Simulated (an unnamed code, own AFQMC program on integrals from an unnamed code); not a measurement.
# BSiH₃ (singlet): quantum Monte Carlo beside coupled cluster at scale of all distances = 1.509, cc-pVDZ

Aim: compute BSiH₃ (singlet) with auxiliary-field quantum Monte Carlo on the same integrals as coupled cluster, and set the energies side by side.

Program: unnamed code, Gaussian basis, and an in-house AFQMC program on its integrals; all values are calculated. Level of theory: cc-pVDZ, frozen cores. These are calculated values, not measurements.

Plan: PBE (unrestricted); r2SCAN (unrestricted); PBE0 (unrestricted); B3LYP (unrestricted); wB97M-V (unrestricted); B2PLYP (unrestricted); CCSD(T) on RHF; CCSDT(Q) on RHF; Phaseless AFQMC, CISD trial on RHF; Phaseless AFQMC, single-determinant trial on RHF; UHF; CCSD(T) on UHF; CCSDT(Q) on UHF; Phaseless AFQMC, CISD trial on UHF; Phaseless AFQMC, single-determinant trial on UHF.

2 further runs of the same task are left out: 2 that didn't finish.

## 1. What is computed

The geometry derives from a PBE0/def2-TZVP stationary point (not a proven minimum). All distances are scaled together.

5 atoms, charge 0, spin multiplicity 1.

Atoms are counted from 1 here; the program's logs count them from 0.

No contacts short enough for the rule that draws bonds.

## 2. PBE (unrestricted)

in.yaml reads:

```yaml
crystal:
  periodic: [false, false, false]
  atoms:
    - {symbol: Si, position_ang: [-0.772888, -0.006681, 0.000652]}
    - {symbol: B, position_ang: [2.439004, 0.021084, -0.002058]}
    - {symbol: H, position_ang: [-1.559756, 2.101909, 0.004415]}
    - {symbol: H, position_ang: [-1.530763, -1.073626, 1.831657]}
    - {symbol: H, position_ang: [-1.533901, -1.068258, -1.832171]}
basis:
  gaussian: {orbitals: cc-pVDZ}
magnetization: {spin_polarized: true, initial_magnetization: 0}
hamiltonian: {xc: {name: PBE}}
output: {orbitals: {seedname: orbitals}}
```

Launch:

```console
$ dft run in.yaml --threads 1 --pin off --events-out ev --progress --plain --max-ram 1382MiB
```

Output:

```text
Functional definition: PBE
  name "PBE"
  cite "Perdew, Burke & Ernzerhof, Phys. Rev. Lett. 77, 3865 (1996) doi:10.1103/PhysRevLett.77.3865"
  parent pbe
  parameter kappa = 0.804
  parameter beta = 0.06672455060314922
  exchange = pbe_x(kappa = kappa, mu = beta*pi^2/3)
  correlation = pbe_c(beta = beta)
566 factors; their error is unknown
mean field evaluation 1: about -8582.3049 eV, gradient 1.4e1 eV
mean field evaluation 2: about -8406.3750 eV, gradient 9.9e1 eV
mean field evaluation 4: about -8431.0565 eV, gradient 9.7e1 eV
mean field evaluation 8: about -8585.9934 eV, gradient 9.4e-2 eV
mean field evaluation 16: about -8585.9875 eV, gradient 7.2e-1 eV
mean field evaluation 32: about -8585.9966 eV, gradient 3.9e-5 eV
mean field evaluation 64: about -8585.9966 eV, gradient 6.8e-5 eV
mean field evaluation 96: about -8585.9966 eV, gradient 1.6e-4 eV
mean field evaluation 128: about -8579.4180 eV, gradient 1.7e1 eV
mean field evaluation 160: about -8585.9655 eV, gradient 6.8e-1 eV
mean field evaluation 192: about -8585.9677 eV, gradient 8.2e-1 eV
mean field -8585.99661807 eV, -315.5295559164 hartree, gradient 5.7e-6 eV, S^2 0.093363; 16 other end points of the search recorded, 0 dependent functions left out
reference -8585.99665877 eV, -315.5295574122 hartree; 11, 11 occupied and 36, 36 virtual orbitals, 566 factors
Total energy: -8585.99665877 eV, -315.5295574122 hartree
```

Wall time 8.5 s (1 thread of Intel Xeon 6975P-C (Granite Rapids), shared host).

From the report: ⟨S²⟩ of the determinant 0.093 (pure singlet: 0.00).

## 3. r2SCAN (unrestricted)

Edit in.yaml of step 2 so:

```diff
@@ -11,3 +11,2 @@
 magnetization: {spin_polarized: true, initial_magnetization: 0}
-hamiltonian: {xc: {name: PBE}}
-output: {orbitals: {seedname: orbitals}}
+hamiltonian: {xc: {name: r2SCAN}}
```

The command is unchanged.

Output, shortened:

```text
Functional definition: r2SCAN
  name "r2SCAN"
  cite "Furness, Kaplan, Ning, Perdew & Sun, J. Phys. Chem. Lett. 11, 8208 (2020) doi:10.1021/acs.jpclett.0c02405"
  cite "Furness, Kaplan, Ning, Perdew & Sun, J. Phys. Chem. Lett. 11, 9248 (2020) doi:10.1021/acs.jpclett.0c03077"
  parent r2scan
[...]
566 factors; their error is unknown
[...]
mean field -8589.59318745 eV, -315.6617274035 hartree, gradient 5.2e-6 eV, S^2 0.360576; 13 other end points of the search recorded, 0 dependent functions left out
reference -8589.59320018 eV, -315.6617278713 hartree; 11, 11 occupied and 36, 36 virtual orbitals, 566 factors
Total energy: -8589.59320018 eV, -315.6617278713 hartree
```

Wall time 36 s (1 thread of Intel Xeon 6975P-C (Granite Rapids), shared host).

From the report: ⟨S²⟩ of the determinant 0.361 (pure singlet: 0.00).

## 4. PBE0 (unrestricted)

Edit in.yaml of step 3 so:

```diff
@@ -11,2 +11,3 @@
 magnetization: {spin_polarized: true, initial_magnetization: 0}
-hamiltonian: {xc: {name: r2SCAN}}
+hamiltonian: {xc: {name: PBE0}}
+output: {orbitals: {seedname: orbitals}}
```

The command is unchanged.

Output, shortened:

```text
Functional definition: PBE0
  name "PBE0"
  cite "Adamo & Barone, J. Chem. Phys. 110, 6158 (1999) doi:10.1063/1.478522"
  cite "Perdew, Burke & Ernzerhof, Phys. Rev. Lett. 77, 3865 (1996) doi:10.1103/PhysRevLett.77.3865"
  parent pbe
[...]
444 factors; integrals over basis functions are off by at most 1.6e-3 eV
[...]
mean field -8586.31818293 eV, -315.5413732072 hartree, gradient 6.8e-6 eV, S^2 0.428798; 7 other end points of the search recorded, 0 dependent functions left out
reference -8586.31821421 eV, -315.5413743566 hartree; 11, 11 occupied and 36, 36 virtual orbitals, 444 factors
Total energy: -8586.31821421 eV, -315.5413743566 hartree
```

Run time: 3 s. Hardware: 1 thread of Intel Xeon 6975P-C (Granite Rapids), shared host.

From the report: ⟨S²⟩ of the determinant 0.429 (pure singlet: 0.00).

## 5. B3LYP (unrestricted)

Edit in.yaml of step 4 so:

```diff
@@ -11,3 +11,2 @@
 magnetization: {spin_polarized: true, initial_magnetization: 0}
-hamiltonian: {xc: {name: PBE0}}
-output: {orbitals: {seedname: orbitals}}
+hamiltonian: {xc: {name: B3LYP}}
```

Launched as before.

Output, shortened:

```text
Functional definition: B3LYP
  name "B3LYP"
  cite "Stephens, Devlin, Chabalowski & Frisch, J. Phys. Chem. 98, 11623 (1994) doi:10.1021/j100096a001"
  cite "Becke, Phys. Rev. A 38, 3098 (1988) doi:10.1103/PhysRevA.38.3098"
  cite "Lee, Yang & Parr, Phys. Rev. B 37, 785 (1988) doi:10.1103/PhysRevB.37.785"
  cite "Vosko, Wilk & Nusair, Can. J. Phys. 58, 1200 (1980) doi:10.1139/p80-159"
[...]
444 factors; integrals over basis functions are off by at most 1.6e-3 eV
[...]
mean field -8591.85450544 eV, -315.7448293066 hartree, gradient 1.4e-5 eV, S^2 0.383137; 7 other end points of the search recorded, 0 dependent functions left out
reference -8591.85479222 eV, -315.7448398459 hartree; 11, 11 occupied and 36, 36 virtual orbitals, 444 factors
Total energy: -8591.85479222 eV, -315.7448398459 hartree
```

Run time: 2.5 s. Hardware: 1 thread of Intel Xeon 6975P-C (Granite Rapids), shared host.

From the report: ⟨S²⟩ of the determinant 0.383 (pure singlet: 0.00).

## 6. wB97M-V (unrestricted)

Edit in.yaml of step 5 so:

```diff
@@ -11,2 +11,3 @@
 magnetization: {spin_polarized: true, initial_magnetization: 0}
-hamiltonian: {xc: {name: B3LYP}}
+hamiltonian: {xc: {name: wB97M-V}}
+output: {orbitals: {seedname: orbitals}}
```

Same command.

Output, shortened:

```text
Functional definition: wB97M-V
  name "wB97M-V"
  cite "Mardirossian & Head-Gordon, J. Chem. Phys. 144, 214110 (2016) doi:10.1063/1.4952647"
  cite "Becke, J. Chem. Phys. 107, 8554 (1997) doi:10.1063/1.475007"
  cite "Vydrov & Van Voorhis, J. Chem. Phys. 133, 244103 (2010) doi:10.1063/1.3521275"
  # Of w^i u^j: cxij and so on, Table III.
[...]
  gx(w, u) = 1 - cx + cx01*u + cx10*w
  gss(w, u) = css00 + css04*u^4 + css10*w + css20*w^2 + css43*w^4*u^3
  gos(w, u) = cos00 + cos10*w + (cos20 + cos21*u)*w^2 + (cos60 + cos61*u)*w^6
[...]
      + integral(e_c_pw_mod_opposite_spin*gos(b97_w_opposite, b97_u_opposite)) + vv10(b, c)
444 factors; integrals over basis functions are off by at most 1.6e-3 eV
169 factors; integrals over basis functions are off by at most 1.7e-5 eV
[...]
mean field -8589.34543754 eV, -315.6526227623 hartree, gradient 1.8e-5 eV, S^2 0.493528; 7 other end points of the search recorded, 0 dependent functions left out
reference -8589.34548130 eV, -315.6526243703 hartree; 11, 11 occupied and 36, 36 virtual orbitals, 444 factors
Total energy: -8589.34548130 eV, -315.6526243703 hartree
```

Run time: 6 s. Hardware: 1 thread of Intel Xeon 6975P-C (Granite Rapids), shared host.

From the report: ⟨S²⟩ of the determinant 0.494 (pure singlet: 0.00).

## 7. B2PLYP (unrestricted)

Edit in.yaml of step 6 so:

```diff
@@ -11,3 +11,3 @@
 magnetization: {spin_polarized: true, initial_magnetization: 0}
-hamiltonian: {xc: {name: wB97M-V}}
-output: {orbitals: {seedname: orbitals}}
+hamiltonian: {xc: {name: B2PLYP}}
+correlation: {electrons: outside_noble_gas}
```

Launched as before.

Output, shortened:

```text
Functional definition: B2PLYP
  name "B2PLYP"
  cite "Grimme, J. Chem. Phys. 124, 034108 (2006) doi:10.1063/1.2148954"
  cite "Becke, Phys. Rev. A 38, 3098 (1988) doi:10.1103/PhysRevA.38.3098"
  cite "Lee, Yang & Parr, Phys. Rev. B 37, 785 (1988) doi:10.1103/PhysRevB.37.785"
[...]
444 factors; integrals over basis functions are off by at most 1.6e-3 eV
[...]
mean field -8584.76724171 eV, -315.4843771687 hartree, gradient 2.0e-6 eV, S^2 0.939231; 13 other end points of the search recorded, 0 dependent functions left out
6 core orbitals not correlated: weight in the atoms' cores, before any rotation towards them, 1.000 or more for the frozen orbitals, at most 0.000 for the correlated occupied ones
reference -8584.76742525 eV, -315.4843839137 hartree; 5, 5 occupied and 36, 36 virtual orbitals, 444 factors
second order -5.23234626 eV of doubles, -0.00000000 eV of singles
Total energy: -8586.18015874 eV, -315.5363009118 hartree
```

It took 4.5 s on 1 thread of Intel Xeon 6975P-C (Granite Rapids), shared host.

From the report: ⟨S²⟩ of the determinant 0.939 (pure singlet: 0.00). The determinant is far from a pure spin state, so its energy mixes those of several spin states (harmless only where they are near-degenerate, as at dissociation).

## 8. CCSD(T) on RHF

Edit in.yaml of step 7 so:

```diff
@@ -10,4 +10,3 @@
   gaussian: {orbitals: cc-pVDZ}
-magnetization: {spin_polarized: true, initial_magnetization: 0}
-hamiltonian: {xc: {name: B2PLYP}}
-correlation: {electrons: outside_noble_gas}
+magnetization: {spin_polarized: false}
+correlation: {method: ccsd_t, electrons: outside_noble_gas, hamiltonian_folder: ham}
```

The command is unchanged.

Output, shortened:

```text
Functional definition: HF
  name "HF"
  cite "Fock, Z. Phys. 61, 126 (1930) doi:10.1007/BF01340294"
  parent pbe
[...]
444 factors; integrals over basis functions are off by at most 1.6e-3 eV
[...]
mean field -8568.88053883 eV, -314.9005516061 hartree, gradient 2.3e-6 eV, S^2 0.000000; 1 other end points of the search recorded, 0 dependent functions left out; unrestricted orbitals would lower it
[...]
unrestricted determinant -8570.24965309 eV, -314.9508656273 hartree, S^2 1.6199
6 core orbitals not correlated: weight in the atoms' cores, before any rotation towards them, 1.000 or more for the frozen orbitals, at most 0.000 for the correlated occupied ones
reference -8568.88053883 eV, -314.9005516061 hartree; 5, 5 occupied and 36, 36 virtual orbitals, 444 factors
second order -4.93986135 eV of doubles, -0.00000000 eV of singles
cycle   1  -5.96553967 eV  change    -1.0e0 eV  update   1.5e-1
[...]
cycle  15  -6.86556825 eV  change   -9.5e-6 eV  update   4.1e-6
perturbative correction -0.42062076 eV, -0.0154575278 hartree
Total energy: -8576.16672783 eV, -315.1683141133 hartree
```

Run time: 1.5 s. Hardware: 1 thread of Intel Xeon 6975P-C (Granite Rapids), shared host.

From the report: correlation -7.2862 eV; T1 0.039; largest double amplitude 0.24.

This run also writes the integrals to the folder ham.

## 9. CCSDT(Q) on RHF

Edit in.yaml of step 8 so:

```diff
@@ -11,2 +11,2 @@
 magnetization: {spin_polarized: false}
-correlation: {method: ccsd_t, electrons: outside_noble_gas, hamiltonian_folder: ham}
+correlation: {method: ccsdt_q, electrons: outside_noble_gas}
```

Launched as before.

Output, shortened:

```text
Functional definition: HF
  name "HF"
  cite "Fock, Z. Phys. 61, 126 (1930) doi:10.1007/BF01340294"
  parent pbe
[...]
870 factors; integrals over basis functions are off by at most 1.1e-7 eV
[...]
mean field -8568.88054456 eV, -314.9005518167 hartree, gradient 2.4e-6 eV, S^2 0.000000; 1 other end points of the search recorded, 0 dependent functions left out; unrestricted orbitals would lower it
[...]
unrestricted determinant -8570.24966667 eV, -314.9508661261 hartree, S^2 1.6199
6 core orbitals not correlated: weight in the atoms' cores, before any rotation towards them, 1.000 or more for the frozen orbitals, at most 0.000 for the correlated occupied ones
reference -8568.88054456 eV, -314.9005518167 hartree; 5, 5 occupied and 36, 36 virtual orbitals, 870 factors
second order -4.93999444 eV of doubles, -0.00000000 eV of singles
cycle   1  -5.96558483 eV  change    -1.0e0 eV  update   1.6e-1
[...]
cycle  29  -7.39642948 eV  change   -8.8e-8 eV  update   3.5e-7
perturbative correction -0.04804718 eV, -0.0017657011 hartree
Total energy: -8576.32502122 eV, -315.1741312878 hartree
```

Wall time 7 s (1 thread of Intel Xeon 6975P-C (Granite Rapids), shared host).

From the report: correlation -7.4445 eV; T1 0.043; largest double amplitude 0.31.

## 10. Phaseless AFQMC, CISD trial on RHF

It reads the integrals that the CCSD(T) run on this determinant wrote.

Launch:

```console
$ afqmc ham --method phaseless --trial cisd --walkers 60 --populations 1 --least-time 40 --time-step 0.005 --steps-per-block 50 --equilibration-blocks 40 --max-blocks 300 --target-error 0.00076 --factor-cut 1e-05 --seed 4167 --release-times 0.24,0.51,0.99,1.62,2.4 --release-step 0.03 --release-every 4 --taylor-order 6
```

Output:

```text
orbitals 41  electrons 5 5  factors 269 of 444
reference energy -314.90055161 Eh
CCSD correlation -0.25230420 Eh in 17 cycles, weight of the determinant in the CISD state 0.7202
energy of the start -315.152856 Eh
 block  time / (1/Eh)  mean weight  energy / Eh
     1     0.250  0.9996  -315.146258
     2     0.500  0.9984  -315.145463
     3     0.750  1.0003  -315.147146
     4     1.000  0.9981  -315.146594
     5     1.250  1.0006  -315.147032
     6     1.500  0.9990  -315.149537
     7     1.750  0.9994  -315.156894
     8     2.000  1.0015  -315.161854
     9     2.250  1.0001  -315.156229
    10     2.500  0.9975  -315.156024
    17     4.250  1.0004  -315.158389
    25     6.250  0.9985  -315.157243
    33     8.250  1.0000  -315.183744
    41    10.250  0.9998  -315.162813
    49    12.250  0.9997  -315.159155
    57    14.250  0.9995  -315.164626
    65    16.250  1.0000  -315.167840
    73    18.250  0.9988  -315.158823
    81    20.250  0.9984  -315.171055
    89    22.250  1.0016  -315.161448
    97    24.250  1.0032  -315.171095
   105    26.250  1.0009  -315.172959
   113    28.250  1.0009  -315.166421
   121    30.250  1.0014  -315.187200
   129    32.250  0.9984  -315.160454
   137    34.250  1.0004  -315.162395
   145    36.250  1.0013  -315.158629
   153    38.250  0.9988  -315.166356
   161    40.250  0.9990  -315.166287
   169    42.250  0.9999  -315.162789
   177    44.250  1.0004  -315.163097
   185    46.250  1.0004  -315.158222
   193    48.250  0.9997  -315.164325
   201    50.250  0.9980  -315.200452
   209    52.250  1.0005  -315.179992
   217    54.250  1.0021  -315.167442
   225    56.250  1.0014  -315.155660
   233    58.250  1.0018  -315.152104
   241    60.250  1.0006  -315.165845
   249    62.250  1.0004  -315.158831
   257    64.250  1.0014  -315.157525
   265    66.250  1.0001  -315.162398
   273    68.250  1.0008  -315.166173
   281    70.250  1.0004  -315.176361
   289    72.250  1.0015  -315.158931
   297    74.250  0.9991  -315.168245
   305    76.250  0.9993  -315.159954
   313    78.250  0.9999  -315.168115
   321    80.250  0.9983  -315.163774
   329    82.250  0.9996  -315.155376
   337    84.250  0.9998  -315.159920
blocks merged  error / Eh  count
     1  0.000453  300
     2  0.000554  150
     4  0.000667  75
     8  0.000818  37
    16  0.000899  18
    32  0.000939  9
released: time / (1/Eh)  energy / Eh  error  mean overlap
  0.24  -315.165112  0.000952  1.0012
  0.51  -315.165804  0.001013  1.0000
  0.99  -315.169062  0.001180  0.9893
  1.62  -315.170742  0.001452  0.9944
  2.40  -315.170014  0.002186  1.0146
energy -315.165054 +/- 0.000899 Eh
```

Energy -8576.0780 ± 0.0245 eV. Caveats: constraint bias not in the error.

## 11. Phaseless AFQMC, single-determinant trial on RHF

It reads the integrals that the CCSD(T) run on this determinant wrote.

Launch:

```console
$ afqmc ham --method phaseless --trial hf --walkers 120 --populations 1 --least-time 40 --time-step 0.005 --steps-per-block 20 --equilibration-blocks 160 --max-blocks 600 --target-error 0.00228 --factor-cut 1e-05 --seed 2541 --taylor-order 6
```

Output:

```text
orbitals 41  electrons 5 5  factors 269 of 444
reference energy -314.90055161 Eh
CCSD correlation -0.25230420 Eh in 17 cycles, weight of the determinant in the CISD state 0.7202
energy of the start -314.900552 Eh
 block  time / (1/Eh)  mean weight  energy / Eh
     1     0.100  0.9986  -314.925488
     2     0.200  1.0014  -314.950086
     3     0.300  1.0010  -314.970792
     4     0.400  1.0003  -314.982486
     5     0.500  1.0017  -315.000323
     6     0.600  1.0013  -315.012750
     7     0.700  0.9994  -315.023209
     8     0.800  1.0002  -315.035650
     9     0.900  1.0003  -315.044702
    10     1.000  0.9996  -315.053451
    20     2.000  1.0007  -315.096430
    39     3.900  0.9988  -315.137957
    58     5.800  1.0004  -315.142747
    77     7.700  1.0007  -315.136636
    96     9.600  1.0011  -315.201464
   115    11.500  1.0008  -315.156458
   134    13.400  0.9999  -315.154560
   153    15.300  1.0006  -315.158198
   172    17.200  0.9996  -315.153590
   191    19.100  1.0002  -315.124382
   210    21.000  1.0007  -315.153916
   229    22.900  1.0002  -315.171490
   248    24.800  1.0005  -315.191368
   267    26.700  1.0010  -315.130682
   286    28.600  1.0012  -315.204034
   305    30.500  0.9997  -315.137652
   324    32.400  1.0013  -315.136335
   343    34.300  1.0006  -315.205564
   362    36.200  1.0011  -315.144783
   381    38.100  0.9979  -315.181586
   400    40.000  0.9979  -315.156516
   419    41.900  0.9986  -315.287323
   438    43.800  1.0003  -315.153923
   457    45.700  0.9993  -315.149302
   476    47.600  1.0002  -315.145848
   495    49.500  0.9988  -315.163299
   514    51.400  1.0012  -315.161837
   533    53.300  0.9964  -315.139530
   552    55.200  0.9993  -315.168919
   571    57.100  1.0007  -315.187298
   590    59.000  1.0011  -315.172668
   609    60.900  1.0007  -315.155824
   628    62.800  0.9994  -315.167673
   647    64.700  0.9987  -315.124142
   666    66.600  1.0021  -315.153093
   685    68.500  1.0009  -315.161602
   704    70.400  0.9992  -315.124501
   723    72.300  1.0025  -315.312086
   742    74.200  0.9994  -315.144074
blocks merged  error / Eh  count
     1  0.001227  600
     2  0.001623  300
     4  0.002136  150
     8  0.002727  75
    16  0.003577  37
    32  0.004223  18
    64  0.004036  9
energy -315.162350 +/- 0.004223 Eh
```

Hardware: 1 thread of Intel Xeon 6975P-C (Granite Rapids), shared host.

Energy -8576.0044 ± 0.1149 eV. Caveats: constraint bias not in the error; error above the target.

## 12. UHF

Edit in.yaml of step 9 so:

```diff
@@ -10,3 +10,4 @@
   gaussian: {orbitals: cc-pVDZ}
-magnetization: {spin_polarized: false}
-correlation: {method: ccsdt_q, electrons: outside_noble_gas}
+magnetization: {spin_polarized: true, initial_magnetization: 0}
+hamiltonian: {xc: hf}
+output: {orbitals: {seedname: orbitals}}
```

Launch:

```console
$ dft run in.yaml --threads 1 --pin off --events-out ev --progress --plain --max-ram 1382MiB
```

Output, shortened:

```text
Functional definition: HF
  name "HF"
  cite "Fock, Z. Phys. 61, 126 (1930) doi:10.1007/BF01340294"
  parent pbe
[...]
444 factors; integrals over basis functions are off by at most 1.6e-3 eV
[...]
mean field -8570.24965309 eV, -314.9508656274 hartree, gradient 1.5e-5 eV, S^2 1.619861; 13 other end points of the search recorded, 0 dependent functions left out
reference -8570.24965309 eV, -314.9508656274 hartree; 11, 11 occupied and 36, 36 virtual orbitals, 444 factors
Total energy: -8570.24965309 eV, -314.9508656274 hartree
```

It took 1.4 s on 1 thread of Intel Xeon 6975P-C (Granite Rapids), shared host.

From the report: ⟨S²⟩ of the determinant 1.620 (pure singlet: 0.00). The determinant is far from a pure spin state, so its energy mixes those of several spin states (harmless only where they are near-degenerate, as at dissociation).

(Continued in part 2 of 2.)
